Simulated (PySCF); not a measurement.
# CCSDT/SBKJC (core potential) run of H2S (hydrogen sulfide)

What is the energy change on altering one bond length of H2S (hydrogen sulfide) at CCSDT/SBKJC (core potential)? The job is set up through a Python script.

Program for the calculation: PySCF 2.14.0.

8 further runs of the same task are left out: 8 set aside as unsound or not needed.

**What is known from experiment.**

For the gas, Raman spectroscopy puts the symmetric stretch ν₁ at 2602 cm⁻¹ at room temperature, in a natural fluid inclusion that also holds CH₄, CO₂ and N₂ [3]. Infrared absorption of H₂S diluted in SF₆ has its characteristic peak at 2625 cm⁻¹ [2]. The first is assigned to ν₁ but lies roughly 10 cm⁻¹ below the value of the isolated molecule, as expected for a dense gas mixture. The second is a maximum within the rotational structure, not a band origin, and does not separate the symmetric from the antisymmetric stretch.

In ice at 10 K, H₂S formed from SO₂ and H atoms absorbs at 2559 cm⁻¹ [1]. A small band at 1860 cm⁻¹ in the deuterium experiment is assigned to the D–S stretch of solid D₂S [1]. Both belong to molecules with neighbours, which lower the stretching frequency, so the gas values suit a free-molecule calculation better. Harmonic S–H frequencies should be expected roughly 4% above the measured fundamentals.

Photofragment excitation of jet-cooled H₂S in argon gives a single rovibronic line, 0₀₀–1₁₀ (upper–lower), at 71877.7 cm⁻¹, and a feature dominated by 1₁₀–0₀₀ at 71916.5 cm⁻¹ [4]. The rotationless band origin lies between them. These lines test energy differences between specific levels, not a vertical excitation energy.

Sources

[1] "Chemical pathways of SO2 with hydrogen atoms on interstellar ice analogues" (2024, arXiv:2411.09129)
[2] "Electrochemical and Infrared Absorption Spectroscopy Detection of SF6 Decomposition Products" (2017, doi:10.3390/s17112627)
[3] "Phase transitions in natural C-O-H-N-S fluid inclusions - implications for gas mixtures and the behavior of solid H2S at low temperatures" (2021, doi:10.1038/s41467-021-27269-6)
[4] "Rotational and nuclear-spin level dependent photodissociation dynamics of H2S" (2021, doi:10.1038/s41467-021-24782-6)

The runs below aren't set against these values.

## Step 1: The structure to begin with

The species is H2S (3 atoms), meant as a singlet with charge 0. SMILES: `S`. The coordinates come from a PBE0-D4/def2-TZVP relaxation.

Bond lengths: S1–H2 1.341 Å, S1–H3 1.341 Å. Angles: H2–S1–H3 92.3°.

## Step 2: The energy at CCSDT/SBKJC (core potential)

Input file run.py:

```python
from pyscf import gto, scf, cc

mol = gto.M(
    atom=[
    ('S', (0.495500, -0.280600, 0.243900)),
    ('H', (0.097900, 0.997700, 0.162400)),
    ('H', (-0.593400, -0.717100, -0.406300)),
],
    verbose=4,
    max_memory=1860,
    ecp={'S': 'sbkjc'},
    spin=0,
    basis='sbkjc',
)

mf = scf.RHF(mol)
mf.conv_tol = 1e-10
mf.kernel()
if not mf.converged:
    mf = mf.newton().run(mf.mo_coeff, mf.mo_occ)

mycc = cc.CCSDT(mf)
mycc.kernel()
energy = mycc.e_tot
print('Final energy', energy)
```

Run with:

```bash
$ OMP_NUM_THREADS=1 python run.py
```

The log of the run:

```text
PySCF version 2.14.0

[INPUT] num. atoms = 3
[INPUT] num. electrons = 8
[INPUT] charge = 0
[INPUT] spin (= nelec alpha-beta = 2S) = 0
[INPUT] symmetry False subgroup None
[INPUT] Mole.unit = angstrom
[INPUT] Symbol           X                Y                Z      unit          X                Y                Z       unit  Magmom
[INPUT]  1 S      0.495500000000  -0.280600000000   0.243900000000 AA    0.936359294722  -0.530257150553   0.460904201781 Bohr   0.0
[INPUT]  2 H      0.097900000000   0.997700000000   0.162400000000 AA    0.185004187595   1.885379754479   0.306891522629 Bohr   0.0
[INPUT]  3 H     -0.593400000000  -0.717100000000  -0.406300000000 AA   -1.121363482317  -1.355122603926  -0.767795724411 Bohr   0.0

nuclear repulsion = 5.00813181249824
number of shells = 8
number of NR pGTOs = 22
number of NR cGTOs = 12
basis = sbkjc
ecp = {'S': 'sbkjc'}

******** <class 'pyscf.scf.hf.RHF'> ********
method = RHF
initial guess = minao
damping factor = 0
level_shift factor = 0
DIIS = <class 'pyscf.scf.diis.CDIIS'>
diis_start_cycle = 1
diis_space = 8
diis_damp = 0
SCF conv_tol = 1e-10
SCF conv_tol_grad = None
SCF max_cycles = 50
direct_scf = True
direct_scf_tol = 1e-13
Set gradient conv threshold to 1e-05
Initial guess from minao.
init E= -10.3565667579689
  HOMO = -0.170438608364092  LUMO = 0.195603105898638  gap/eV = 9.96050
cycle= 1 E= -11.0407624699901  delta_E= -0.684  |g|= 0.136  |ddm|= 2.07
  HOMO = -0.40131928149613  LUMO = 0.165061624420431  gap/eV = 15.41201
cycle= 2 E= -11.0503709720068  delta_E= -0.00961  |g|= 0.0216  |ddm|= 0.252
  HOMO = -0.386582825485549  LUMO = 0.180422665738278  gap/eV = 15.42901
cycle= 3 E= -11.0506581756798  delta_E= -0.000287  |g|= 0.00454  |ddm|= 0.0523
  HOMO = -0.389610345189481  LUMO = 0.179581840132789  gap/eV = 15.48851
cycle= 4 E= -11.0506715845179  delta_E= -1.34e-05  |g|= 0.00127  |ddm|= 0.0108
  HOMO = -0.389366326589026  LUMO = 0.179881710567972  gap/eV = 15.49003
cycle= 5 E= -11.0506729020951  delta_E= -1.32e-06  |g|= 0.000138  |ddm|= 0.0039
  HOMO = -0.389387341031941  LUMO = 0.179889780391175  gap/eV = 15.49082
cycle= 6 E= -11.0506729176342  delta_E= -1.55e-08  |g|= 1.3e-05  |ddm|= 0.00058
  HOMO = -0.3893858570614  LUMO = 0.179888579220844  gap/eV = 15.49075
cycle= 7 E= -11.0506729177524  delta_E= -1.18e-10  |g|= 9.85e-07  |ddm|= 4.89e-05
  HOMO = -0.389385857633322  LUMO = 0.179888758121045  gap/eV = 15.49075
cycle= 8 E= -11.0506729177533  delta_E= -8.63e-13  |g|= 2.05e-07  |ddm|= 4.36e-06
  HOMO = -0.389385859090679  LUMO = 0.179888698014673  gap/eV = 15.49075
Extra cycle  E= -11.0506729177533  delta_E= -1.78e-14  |g|= 6.25e-08  |ddm|= 4.51e-07
converged SCF energy = -11.0506729177533

******** <class 'pyscf.cc.rccsdt.RCCSDT'> ********
RCCSDT nocc = 4, nmo = 12
Allocating only the i<=j<=k part of the T3 amplitude in memory
max_cycle = 50
conv_tol = 1e-07
conv_tol_normt = 1e-06
diis with the T3 amplitude
diis_space = 6
diis_start_cycle = 0
diis_start_energy_diff = 1e+09
einsum_backend: numpy
_make_eris_incore_RCCSDT
blksize  4    blksize_oovv  4    blksize_oooo  4    blksize_vvvv  1

WARN: A large `blksize` is being used, which may cause large memory consumption
      for storing contraction intermediates. If memory is sufficient, consider using
      `pyscf.cc.rccsdt_highm.RCCSDT` instead.

WARN: A large `blksize_oovv` is being used, which may cause large memory consumption
      for storing contraction intermediates. If memory is sufficient, consider using
      `pyscf.cc.rccsdt_highm.RCCSDT` instead.

WARN: A large `blksize_oooo` is being used, which may cause large memory consumption
      for storing contraction intermediates. If memory is sufficient, consider using
      `pyscf.cc.rccsdt_highm.RCCSDT` instead.

Approximate memory usage estimate
    T3 memory                80.0 KB
    R3 memory                80.0 KB
    Symmetrized T3 memory    80.0 KB
    ERIs memory               162 KB
    T1-ERIs memory            162 KB
    Intermediates memory      162 KB
    Block workspace           512 KB
    T3 einsum buffer          512 KB
Init t2, MP2 energy = -11.099796127913  E_corr(MP2) -0.049123210159
Init E_corr(RCCSDT) = -0.0491232101592993
cycle =  1  E_corr(RCCSDT) = -0.059054895335  dE = -9.931685175607e-03  norm(d tamps) = 3.98626019e-02
cycle =  2  E_corr(RCCSDT) = -0.062322217545  dE = -3.267322210201e-03  norm(d tamps) = 1.50137190e-02
cycle =  3  E_corr(RCCSDT) = -0.064210367030  dE = -1.888149484857e-03  norm(d tamps) = 6.24906749e-03
cycle =  4  E_corr(RCCSDT) = -0.064213089713  dE = -2.722683465128e-06  norm(d tamps) = 7.68942339e-04
cycle =  5  E_corr(RCCSDT) = -0.064206230877  dE =  6.858835980478e-06  norm(d tamps) = 1.53465956e-04
cycle =  6  E_corr(RCCSDT) = -0.064208159120  dE = -1.928242472818e-06  norm(d tamps) = 3.02126335e-05
cycle =  7  E_corr(RCCSDT) = -0.064208321993  dE = -1.628733697079e-07  norm(d tamps) = 7.93965300e-06
cycle =  8  E_corr(RCCSDT) = -0.064208304878  dE =  1.711542459149e-08  norm(d tamps) = 1.62766848e-06
cycle =  9  E_corr(RCCSDT) = -0.064208302140  dE =  2.737559595678e-09  norm(d tamps) = 5.07117060e-07
RCCSDT converged
E(RCCSDT) = -11.11488121989359   E_corr = -0.0642083021403068
E_corr(same-spin) = -0.0052473227691475
E_corr(oppo-spin) = -0.0589609793711593
Final energy -11.114881219893588
```

Run time: 0.93 s. Hardware: 1 thread of Arm Neoverse V1, shared host; peak memory 0.12 GiB.

## Step 3: The distorted shape

Input file input.xyz:

```xyz
3
H2S
S      1.039950    -0.062350     0.569000
H      0.642350     1.215950     0.487500
H     -0.593400    -0.717100    -0.406300
```

Input file job.py:

```python
from pyscf import gto, cc

molecule = gto.M(
    atom='input.xyz',
    ecp={'S': 'sbkjc'},
    verbose=4,
    max_memory=1860,
    basis='sbkjc',
)

mf = molecule.RHF()
mf.conv_tol = 1e-10
mf.kernel()
if not mf.converged:
    mf = mf.newton().run(mf.mo_coeff, mf.mo_occ)

mycc = cc.CCSDT(mf)
mycc.kernel()
e_final = mycc.e_tot
print('Final energy', e_final)
```

Run with:

```bash
$ OMP_NUM_THREADS=1 python job.py
```

The log of the run:

```text
PySCF version 2.14.0

[INPUT] num. atoms = 3
[INPUT] num. electrons = 8
[INPUT] charge = 0
[INPUT] spin (= nelec alpha-beta = 2S) = 0
[INPUT] symmetry False subgroup None
[INPUT] Mole.unit = angstrom
[INPUT] Symbol           X                Y                Z      unit          X                Y                Z       unit  Magmom
[INPUT]  1 S      1.039950000000  -0.062350000000   0.569000000000 AA    1.965220683241  -0.117824423867   1.075254164878 Bohr   0.0
[INPUT]  2 H      0.642350000000   1.215950000000   0.487500000000 AA    1.213865576114   2.297812481165   0.921241485725 Bohr   0.0
[INPUT]  3 H     -0.593400000000  -0.717100000000  -0.406300000000 AA   -1.121363482317  -1.355122603926  -0.767795724411 Bohr   0.0

nuclear repulsion = 4.16041434993295
number of shells = 8
number of NR pGTOs = 22
number of NR cGTOs = 12
basis = sbkjc
ecp = {'S': 'sbkjc'}

[... 37 lines left out ...]
converged SCF energy = -10.9696245790343
[... 15 lines left out ...]
WARN: A large `blksize` is being used, which may cause large memory consumption
[... 3 lines left out ...]
WARN: A large `blksize_oovv` is being used, which may cause large memory consumption
[... 3 lines left out ...]
WARN: A large `blksize_oooo` is being used, which may cause large memory consumption
[... 12 lines left out ...]
Init t2, MP2 energy = -11.033734885398  E_corr(MP2) -0.064110306364
[... 13 lines left out ...]
RCCSDT converged
[... 3 lines left out ...]
Final energy -11.061310580470128
```

It took 0.93 s on 1 thread of Arm Neoverse V1, shared host; peak memory 0.12 GiB.

## Step 4: Summary of results

At CCSDT/SBKJC (core potential):

| quantity | value |
| --- | --- |
| first shape: total energy | -11.11488 Eh |
| first shape: dipole moment (Hartree–Fock density) | 2.06 D |
| first shape: HOMO energy (Hartree–Fock orbitals) | -10.60 eV |
| first shape: LUMO energy (Hartree–Fock orbitals) | 4.90 eV |
| first shape: HOMO–LUMO gap (Hartree–Fock orbitals) | 15.49 eV |
| first shape: correlation energy | -64.2 mEh |
| first shape: T1 diagnostic | 0.006 |
| distorted shape: total energy | -11.06131 Eh |
| distorted shape: dipole moment (Hartree–Fock density) | 1.83 D |
| distorted shape: HOMO energy (Hartree–Fock orbitals) | -10.65 eV |
| distorted shape: LUMO energy (Hartree–Fock orbitals) | 0.53 eV |
| distorted shape: HOMO–LUMO gap (Hartree–Fock orbitals) | 11.18 eV |
| distorted shape: correlation energy | -91.7 mEh |
| distorted shape: T1 diagnostic | 0.014 |
| energy change with the S1–H3 bond stretched from 1.341 to 2.012 Å | 1.458 eV |

In words: With the S1–H3 bond stretched from 1.341 to 2.012 Å the energy rises by 1.46 eV (34 kcal/mol). The first shape isn't relaxed at this level, so the change isn't measured from a minimum. Mulliken charges (first shape) of the mean-field density run from -0.07 on S1 to +0.03 on H2; they depend strongly on the basis. Mulliken charges (distorted shape) of the mean-field density run from -0.13 on S1 to +0.10 on H3.
